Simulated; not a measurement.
# EuCl3 (septet): reading failed and doubtful runs

Aim: try 3 inputs for EuCl3 (septet) as typed, read how each ends, and find what has to change.

Method: the settings change from run to run; program: unnamed code, Gaussian basis.

### 1 The relaxed structure

An earlier PBE-D4/def2-SVP relaxation fixed the geometry. Eu takes a core potential in def2 sets; no spin-orbit term is included.

4 atoms, charge 0, spin multiplicity 7.

Atoms are counted from 1 here; the program's logs count them from 0.

Bond lengths: Eu1–Cl2 2.575 Å, Eu1–Cl3 2.575 Å, Eu1–Cl4 2.575 Å. Angles: Cl2–Eu1–Cl3 120.1°, Cl2–Eu1–Cl4 119.9°, Cl3–Eu1–Cl4 119.9°.

As a file:

| atom | x (Å) | y (Å) | z (Å) |
| --- | --- | --- | --- |
| Eu1 | 0.0009 | 0.0011 | 0.0000 |
| Cl2 | 2.5758 | -0.0261 | 0.0287 |
| Cl3 | -1.2687 | 2.2415 | -0.0070 |
| Cl4 | -1.3079 | -2.2165 | -0.0217 |

### 2 Try 1

in.yaml reads:

```yaml
crystal:
  periodic: [false, false, false]
  atoms:
    - {symbol: Eu, position_ang: [0.000883, 0.001068, 0.000008]}
    - {symbol: Cl, position_ang: [2.575781, -0.026085, 0.028697]}
    - {symbol: Cl, position_ang: [-1.268725, 2.241505, -0.006971]}
    - {symbol: Cl, position_ang: [-1.307948, -2.216499, -0.021735]}
basis:
  gaussian: {orbitals: ANO-RCC-VTZP, nuclear_model: gaussian}
magnetization: {spin_polarized: true, initial_magnetization: 6}
hamiltonian: {xc: {name: B2PLYP}, dispersion: d4}
scf: {lower_state_search: off}
```

Started as:

```bash
$ dft run in.yaml --threads 4 --pin off --events-out ev --progress --plain --max-ram 8704MiB
```

Output:

```text
Error: invalid value for `hamiltonian.dispersion`: no damping is tabulated for this functional; type it, or the functional that lends it
```

Wall time 0.05 s (4 threads of AMD EPYC 7R43, shared host).

**Diagnosis.** Refused before any calculation. Fix: leave the dispersion key out, or pick one that has parameters for this functional.

### 3 Try 2

in.yaml reads:

```yaml
crystal:
  periodic: [true, true, true]
  atoms:
    - {symbol: Eu, position_ang: [0.000883, 0.001068, 0.000008]}
    - {symbol: Cl, position_ang: [2.575781, -0.026085, 0.028697]}
    - {symbol: Cl, position_ang: [-1.268725, 2.241505, -0.006971]}
    - {symbol: Cl, position_ang: [-1.307948, -2.216499, -0.021735]}
basis:
  gaussian: {orbitals: def2-mTZVPP, fitting: {mean_field: cc-pVTZ-jkfit}}
total_charge: -1
magnetization: {spin_polarized: true, initial_magnetization: 1}
hamiltonian: {xc: {name: CAM-B3LYP}, dispersion: d3bj}
scf: {omitted_lower_state_checks: [starts]}
```

The command is unchanged.

Output:

```text
Error: YAML parse error: error: line 2 column 3: crystal: missing field `lattice` (a structure is typed as `lattice` and `atoms`, a molecule's as `atoms` in Å alone, or read from a run's directory, `checkpoint`)
 --> <input>:2:3
  |
1 | crystal:
2 |   periodic: [true, true, true]
  |   ^ crystal: missing field `lattice` (a structure is typed as `lattice` and `atoms`, a molecule's as `atoms` in Å alone, or read from a run's directory, `checkpoint`)
3 |   atoms:
4 |     - {symbol: Eu, position_ang: [0.000883, 0.001068, 0.000008]}
  |
```

Run time: 0.05 s. Hardware: 4 threads of AMD EPYC 7R43, shared host.

**Diagnosis.** Refused before any calculation. The molecule is marked periodic without a cell. It also asks for charge -1 and multiplicity 2, another species or state than the molecule above. To mend it, set periodic to false, or give a lattice, and set charge and spin to those of the species named.

### 4 Try 3

in.yaml reads:

```yaml
crystal:
  periodic: [false, false, false]
  atoms:
    - {symbol: Eu, position_ang: [0.000883, 0.001068, 0.000008]}
    - {symbol: Cl, position_ang: [2.575781, -0.026085, 0.028697]}
    - {symbol: Cl, position_ang: [-1.268725, 2.241505, -0.006971]}
    - {symbol: Cl, position_ang: [-1.307948, -2.216499, -0.021735]}
basis:
  gaussian: {orbitals: def2-mTZVP}
magnetization: {spin_polarized: true, initial_magnetization: 6}
hamiltonian: {xc: {name: HF}}
correlation: {method: mp2, frozen_orbitals: {Eu: 9}}
scf: {omitted_lower_state_checks: [starts]}
output: {forces: true}
```

Launched as before.

Output:

```text
Functional definition: HF
  name "HF"
  cite "Fock, Z. Phys. 61, 126 (1930) doi:10.1007/BF01340294"
  parent pbe
  exchange = exact_x
  correlation = 0
these checks for a lower state are left out or cut short: starts
basis functions trapped inside cores are left out: 1
Error: "frozen_orbitals" has no count for Cl
```

Wall time 0.15 s (4 threads of AMD EPYC 7R43, shared host).

What is wrong: Refused before any calculation. Frozen orbitals are typed for one element alone, and the program wants a count for each. To mend it, leave frozen_orbitals out, or give every element a count that its core really has.

### 5 How the tries ended

| try | level | ended | cause | time |
| --- | --- | --- | --- | --- |
| 1 | B2PLYP/ANO-RCC-VTZP | refused | the dispersion term doesn't go with the functional | 0.05 s |
| 2 | CAM-B3LYP/def2-mTZVPP | refused | the molecule is marked periodic without a cell | 0.05 s |
| 3 | MP2/def2-mTZVP | refused | frozen orbitals are typed for one element alone, and the program wants a count for each | 0.15 s |

In words: 3 refused. A refusal costs next to no computing time.
